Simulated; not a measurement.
In PBE (plane waves, PAW), BaTiO3 in the cubic perovskite structure (Pm-3m) relaxes to a = 4.019 Å. Ba has 12 nearest neighbours from 2.84 Å (cuboctahedral); Ti has 6 nearest neighbours from 2.01 Å (octahedral). Against the elements it lies at -297 kJ/mol of atoms, with no fitted shifts.

It is gapped at this level: 1.78 eV (indirect). The valence maximum lies at R and the conduction minimum at Γ. The screened hybrid HSE06 puts the gap at 3.15 eV. Gap from PBE with spin–orbit coupling: 1.77 eV.

An equation-of-state fit gives a bulk modulus of 163 GPa. The relaxed-ion elastic constants in GPa are C11 = 282, C12 = 103, C44 = 119. The elastic constants imply a Debye temperature near 593 K. Perturbation theory gives ε∞ = 6.71. Born charges are Ba +2.76, Ti +7.39, O -3.38 e. The phonon dispersion is unstable, down to 246i cm⁻¹. Without the LO–TO term the highest mode at Γ lies at 454 cm⁻¹. Bader charges are Ba +1.54, Ti +2.22, O -1.25 e.

Measured, for comparison: gap (eV) 3.20 [temperature not stated; as given in Yu-ichiro Matsushita, Kazuma Nakamura, Atsushi Oshiyama, Physical Review B (2011), arXiv:1104.2769] against 1.78 (1.77 with spin–orbit coupling); HSE06 3.15; a (Å) 4.001 [high temperature; as given in Yubo Zhang, Jianwei Sun, John P. Perdew et al., Physical review. B. (2017), arXiv:1702.04817] against 4.019; B₀ (GPa) 162 [temperature not stated; as given in Yu-ichiro Matsushita, Kazuma Nakamura, Atsushi Oshiyama, Physical Review B (2011), arXiv:1104.2769] against 163. The calculation is for a static lattice.

This is a known high-temperature phase of the composition, computed here at zero pressure and temperature. The PBE relaxation kept the symmetry of its start. No spin polarisation was allowed. The references are the lowest solids computed at this level, not always the standard phases (solids in place of the gases). Spin–orbit coupling is left out wherever it is not named.

Potentials: the later of the program's two PAW sets.
